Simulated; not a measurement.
# CH2 (singlet): one geometry, many settings at a displaced geometry (v1)

What do other methods and options give for CH2 (singlet) at this geometry, and how long do they take?

Method: the settings change from run to run; program: unnamed code, Gaussian basis.

14 further runs of the same task are left out: 1 for a mislabelled method, 3 that didn't finish, 10 set aside as unsound or not needed.

## (1) The system

The geometry is a PBE0/def2-TZVP stationary point (not a proven minimum) with its atoms shifted at random (size 0.040 Å).

3 atoms, charge 0, spin multiplicity 1.

Atoms are counted from 1 here; the program's logs count them from 0.

Bond lengths: C1–H2 1.111 Å, C1–H3 1.101 Å. Angles: H2–C1–H3 99.1°.

## (2) CCSDT(Q) on UHF/def2-SVPD

Contents of in.yaml:

```yaml
crystal:
  periodic: [false, false, false]
  atoms:
    - {symbol: C, position_ang: [-0.003327, -0.103004, 0.004665]}
    - {symbol: H, position_ang: [-0.004160, 0.584047, -0.868581]}
    - {symbol: H, position_ang: [0.043804, 0.643357, 0.812992]}
basis:
  gaussian: {orbitals: def2-SVPD, point_charges: [{charge: -0.50, position_ang: [2.810, -0.478, 0.211]}]}
magnetization: {spin_polarized: true, initial_magnetization: 0}
correlation: {method: ccsdt_q, electrons: outside_noble_gas}
scf: {lower_state_search: full}
```

The run is started by

```
> dft run in.yaml --threads 1 --pin off --events-out ev --progress --plain --max-ram 2393MiB
```

Output:

```text
Functional definition: HF
  name "HF"
  cite "Fock, Z. Phys. 61, 126 (1930) doi:10.1007/BF01340294"
  parent pbe
  exchange = exact_x
  correlation = 0
600 factors; integrals over basis functions are off by at most 2.5e-7 eV
mean field evaluation 1: about -1056.8949 eV, gradient 6.3e0 eV
mean field evaluation 2: about -1056.8945 eV, gradient 6.3e0 eV
mean field evaluation 4: about -1057.2240 eV, gradient 3.8e-1 eV
mean field evaluation 8: about -1057.2270 eV, gradient 1.0e-4 eV
mean field evaluation 16: about -1057.6365 eV, gradient 7.7e-3 eV
mean field evaluation 32: about -1057.2270 eV, gradient 2.9e-4 eV
mean field evaluation 64: about -1057.2243 eV, gradient 3.9e-1 eV
mean field evaluation 96: about -1056.7496 eV, gradient 2.3e0 eV
mean field evaluation 128: about -1057.6050 eV, gradient 7.8e-1 eV
mean field evaluation 160: about -1052.7015 eV, gradient 1.2e1 eV
mean field evaluation 192: about -1056.6687 eV, gradient 1.8e-2 eV
mean field -1057.63655345 eV, -38.8674264476 hartree, gradient 1.3e-6 eV, S^2 0.663899; 7 other end points of the search recorded, 0 dependent functions left out
determinant -1057.63655345 eV, -38.8674264476 hartree, with singles and doubles -1061.09384671 eV, -38.9944796314 hartree
determinant -1056.66851971 eV, -38.8318518639 hartree, with singles and doubles -1060.48778080 eV, -38.9722071201 hartree
determinant -1057.22698857 eV, -38.8523752157 hartree, with singles and doubles -1061.11966721 eV, -38.9954285171 hartree
determinant -1057.63655345 eV, -38.8674264476 hartree, with singles and doubles -1061.11260670 eV, -38.9951690483 hartree
determinant -1057.22698857 eV, -38.8523752157 hartree, with singles and doubles -1061.10598168 eV, -38.9949255833 hartree
1 core orbitals not correlated: weight in the atoms' cores, before any rotation towards them, 1.000 or more for the frozen orbitals, at most 0.000 for the correlated occupied ones
reference -1057.63655345 eV, -38.8674264476 hartree; 3, 3 occupied and 32, 32 virtual orbitals, 600 factors
second order -2.82689207 eV of doubles, -0.00000000 eV of singles
cycle   1  -3.27116410 eV  change   -4.4e-1 eV  update   4.9e-2
cycle   2  -3.51468727 eV  change   -2.4e-1 eV  update   2.4e-2
cycle   3  -3.53821286 eV  change   -2.4e-2 eV  update   1.2e-2
cycle   4  -3.54697962 eV  change   -8.8e-3 eV  update   8.1e-3
cycle   5  -3.55198845 eV  change   -5.0e-3 eV  update   4.6e-3
cycle   6  -3.55328548 eV  change   -1.3e-3 eV  update   3.0e-3
cycle   7  -3.55454281 eV  change   -1.3e-3 eV  update   2.4e-3
cycle   8  -3.55498936 eV  change   -4.5e-4 eV  update   2.2e-3
cycle   9  -3.55500995 eV  change   -2.1e-5 eV  update   2.2e-3
cycle  10  -3.55632700 eV  change   -1.3e-3 eV  update   2.1e-3
cycle  11  -3.56272850 eV  change   -6.4e-3 eV  update   2.1e-3
cycle  12  -3.56591862 eV  change   -3.2e-3 eV  update   2.0e-3
cycle  13  -3.56526516 eV  change    6.5e-4 eV  update   2.0e-3
cycle  14  -3.57585784 eV  change   -1.1e-2 eV  update   1.8e-3
cycle  15  -3.57265970 eV  change    3.2e-3 eV  update   6.1e-3
cycle  16  -3.57835117 eV  change   -5.7e-3 eV  update   1.9e-3
cycle  17  -3.58006688 eV  change   -1.7e-3 eV  update   4.1e-3
cycle  18  -3.58432229 eV  change   -4.3e-3 eV  update   1.3e-3
cycle  19  -3.58475028 eV  change   -4.3e-4 eV  update   6.3e-4
cycle  20  -3.58507845 eV  change   -3.3e-4 eV  update   1.4e-4
cycle  21  -3.58505276 eV  change    2.6e-5 eV  update   2.2e-4
cycle  22  -3.58511143 eV  change   -5.9e-5 eV  update   1.0e-4
cycle  23  -3.58507429 eV  change    3.7e-5 eV  update   3.3e-5
cycle  24  -3.58507642 eV  change   -2.1e-6 eV  update   1.9e-5
cycle  25  -3.58506971 eV  change    6.7e-6 eV  update   4.8e-6
cycle  26  -3.58506575 eV  change    4.0e-6 eV  update   3.3e-6
cycle  27  -3.58505710 eV  change    8.7e-6 eV  update   2.7e-6
cycle  28  -3.58505176 eV  change    5.3e-6 eV  update   1.9e-6
cycle  29  -3.58504903 eV  change    2.7e-6 eV  update   1.0e-6
cycle  30  -3.58504868 eV  change    3.4e-7 eV  update   5.1e-7
cycle  31  -3.58504840 eV  change    2.9e-7 eV  update   3.3e-7
cycle  32  -3.58504798 eV  change    4.2e-7 eV  update   2.5e-7
cycle  33  -3.58504754 eV  change    4.4e-7 eV  update   2.0e-7
cycle  34  -3.58504718 eV  change    3.6e-7 eV  update   1.6e-7
cycle  35  -3.58504685 eV  change    3.3e-7 eV  update   1.2e-7
cycle  36  -3.58504652 eV  change    3.3e-7 eV  update   1.0e-7
cycle  37  -3.58504644 eV  change    8.0e-8 eV  update   7.0e-8
perturbative correction -0.00516337 eV, -0.0001897502 hartree
Total energy: -1061.22676326 eV, -38.9993642244 hartree
```

Wall time 8.5 s (1 thread of Intel Xeon Platinum 8375C at 2.90GHz, shared host).

From the report: ⟨S²⟩ of the determinant 0.664 (pure singlet: 0.00); correlation -3.5902 eV; T1 0.145; largest double amplitude 0.17. The determinant is far from a pure spin state, so its energy mixes those of several spin states (harmless only where they are near-degenerate, as at dissociation).

## (3) CCSDT on UHF/STO-3G

Contents of in.yaml:

```yaml
crystal:
  periodic: [false, false, false]
  atoms:
    - {symbol: C, position_ang: [-0.003327, -0.103004, 0.004665]}
    - {symbol: H, position_ang: [-0.004160, 0.584047, -0.868581]}
    - {symbol: H, position_ang: [0.043804, 0.643357, 0.812992]}
basis:
  gaussian: {orbitals: STO-3G}
magnetization: {spin_polarized: true, initial_magnetization: 0}
correlation: {method: ccsdt, electrons: all}
scf: {omitted_lower_state_checks: [cluster_reference]}
output: {forces: true}
```

Launched as before.

Output:

```text
Functional definition: HF
  name "HF"
  cite "Fock, Z. Phys. 61, 126 (1930) doi:10.1007/BF01340294"
  parent pbe
  exchange = exact_x
  correlation = 0
these checks for a lower state are left out or cut short: cluster_reference
92 factors; integrals over basis functions are off by at most 1.6e-8 eV
mean field evaluation 1: about -1044.0146 eV, gradient 3.3e0 eV
mean field evaluation 2: about -1044.0295 eV, gradient 3.3e0 eV
mean field evaluation 4: about -1044.1477 eV, gradient 2.2e-1 eV
mean field evaluation 8: about -1044.1482 eV, gradient 8.7e-6 eV
mean field evaluation 16: about -1044.8350 eV, gradient 1.6e-5 eV
mean field evaluation 32: about -1043.7423 eV, gradient 3.7e-5 eV
mean field -1044.83497600 eV, -38.3969771536 hartree, gradient 1.8e-6 eV, S^2 0.720883; 5 other end points of the search recorded, 0 dependent functions left out
reference -1044.83497600 eV, -38.3969771536 hartree; 4, 4 occupied and 3, 3 virtual orbitals, 92 factors
second order -0.76532333 eV of doubles, -0.00000000 eV of singles
cycle   1  -1.02454442 eV  change   -2.6e-1 eV  update   4.1e-2
cycle   2  -1.19132593 eV  change   -1.7e-1 eV  update   2.2e-2
cycle   3  -1.21817506 eV  change   -2.7e-2 eV  update   1.4e-2
cycle   4  -1.22440894 eV  change   -6.2e-3 eV  update   1.2e-2
cycle   5  -1.21340052 eV  change    1.1e-2 eV  update   1.3e-2
cycle   6  -1.14111768 eV  change    7.2e-2 eV  update   1.2e-2
cycle   7  -1.13061106 eV  change    1.1e-2 eV  update   1.1e-2
cycle   8  -0.78895405 eV  change    3.4e-1 eV  update   9.5e-3
cycle   9  -0.78872097 eV  change    2.3e-4 eV  update   6.8e-2
cycle  10  -0.91670003 eV  change   -1.3e-1 eV  update   6.9e-2
cycle  11  -0.98787542 eV  change   -7.1e-2 eV  update   1.4e-2
cycle  12  -0.94540145 eV  change    4.2e-2 eV  update   5.7e-3
cycle  13  -0.96130979 eV  change   -1.6e-2 eV  update   3.1e-3
cycle  14  -0.96220166 eV  change   -8.9e-4 eV  update   3.7e-4
cycle  15  -0.96098471 eV  change    1.2e-3 eV  update   3.0e-4
cycle  16  -0.96084005 eV  change    1.4e-4 eV  update   2.2e-5
cycle  17  -0.96085238 eV  change   -1.2e-5 eV  update   2.8e-6
cycle  18  -0.96083777 eV  change    1.5e-5 eV  update   2.5e-6
cycle  19  -0.96084708 eV  change   -9.3e-6 eV  update   2.8e-6
cycle  20  -0.96084017 eV  change    6.9e-6 eV  update   6.8e-7
cycle  21  -0.96084394 eV  change   -3.8e-6 eV  update   7.3e-7
cycle  22  -0.96084529 eV  change   -1.3e-6 eV  update   3.2e-7
cycle  23  -0.96084523 eV  change    5.5e-8 eV  update   1.8e-7
the calculation of the forces begins
Total energy: -1045.79582124 eV, -38.4322875645 hartree
Atom 0 at    -0.003327    -0.103004     0.004665 Å, force    -0.083872    -2.312578    -0.230978 eV/Å
Atom 1 at    -0.004160     0.584047    -0.868581 Å, force    -0.002127     0.964651    -1.261087 eV/Å
Atom 2 at     0.043804     0.643357     0.812992 Å, force     0.085999     1.347927     1.492064 eV/Å
Dipole moment:     0.009037     0.277122    -0.009408 e Å
Checks for a lower state left out: cluster_reference
```

It took 0.64 s on 1 thread of Intel Xeon Platinum 8375C at 2.90GHz, shared host.

From the report: ⟨S²⟩ of the determinant 0.721 (pure singlet: 0.00); correlation -0.9608 eV; T1 0.148; largest double amplitude 0.30. The determinant is far from a pure spin state, so its energy mixes those of several spin states (harmless only where they are near-degenerate, as at dissociation).

## (4) MRCISD+Q(2,8)/def2-mTZVP

Contents of in.yaml:

```yaml
crystal:
  periodic: [false, false, false]
  atoms:
    - {symbol: C, position_ang: [-0.003327, -0.103004, 0.004665]}
    - {symbol: H, position_ang: [-0.004160, 0.584047, -0.868581]}
    - {symbol: H, position_ang: [0.043804, 0.643357, 0.812992]}
basis:
  gaussian: {orbitals: def2-mTZVP}
correlation: {method: fic_mrcisd_q, electrons: outside_noble_gas, active_space: {window: {electrons: 2, orbitals: 8}}}
```

The command is unchanged.

Output:

```text
Functional definition: HF
  name "HF"
  cite "Fock, Z. Phys. 61, 126 (1930) doi:10.1007/BF01340294"
  parent pbe
  exchange = exact_x
  correlation = 0
247 factors; integrals over basis functions are off by at most 1.2e-3 eV
mean field evaluation 1: about -1057.7570 eV, gradient 9.4e0 eV
mean field evaluation 2: about -1057.7546 eV, gradient 9.4e0 eV
mean field evaluation 4: about -1058.1111 eV, gradient 6.5e-1 eV
mean field evaluation 8: about -1058.1147 eV, gradient 6.1e-4 eV
mean field -1058.11468803 eV, -38.8849975690 hartree, gradient 2.2e-6 eV, S^2 0.000000; 0 other end points of the search recorded, 0 dependent functions left out; unrestricted orbitals would lower it
reference -1058.11468803 eV, -38.8849975690 hartree; 4, 4 occupied and 21, 21 virtual orbitals, 247 factors
state -1059.12855488 eV, -38.9222564887 hartree
contracted CI cycle   1: correlation 0.00000000 eV, 0.0000000000 hartree, residual 1.41e1 eV
contracted CI cycle   2: correlation -2.25006300 eV, -0.0826882901 hartree, residual 3.79e0 eV
contracted CI cycle   3: correlation -2.43801377 eV, -0.0895953537 hartree, residual 1.37e0 eV
contracted CI cycle   4: correlation -2.46172341 eV, -0.0904666666 hartree, residual 4.40e-1 eV
contracted CI cycle   5: correlation -2.46420641 eV, -0.0905579154 hartree, residual 1.63e-1 eV
contracted CI cycle   6: correlation -2.46452328 eV, -0.0905695600 hartree, residual 5.92e-2 eV
contracted CI cycle   7: correlation -2.46456570 eV, -0.0905711191 hartree, residual 2.25e-2 eV
contracted CI cycle   8: correlation -2.46457195 eV, -0.0905713487 hartree, residual 8.20e-3 eV
contracted CI cycle   9: correlation -2.46457279 eV, -0.0905713794 hartree, residual 3.03e-3 eV
contracted CI cycle  10: correlation -2.46457288 eV, -0.0905713829 hartree, residual 9.07e-4 eV
state -1059.12855488 eV, -38.9222564887 hartree; corrected -1061.68955213 eV, -39.0163714016 hartree
WARN: 1 active orbitals are nearly empty or full. The corrections depend on them more than the energy does, and are more stable in an active space without them
Total energy: -1061.68955213 eV, -39.0163714016 hartree
```

Wall time 2.1 s (1 thread of Intel Xeon Platinum 8375C at 2.90GHz, shared host).

From the report: 40 determinants; active occupations 1.91, 0.07, 0.01, 0.01, 0.00, 0.00, 0.00, 0.00. The report marks this result as in doubt.

(Part 1 of 2 ends here.)
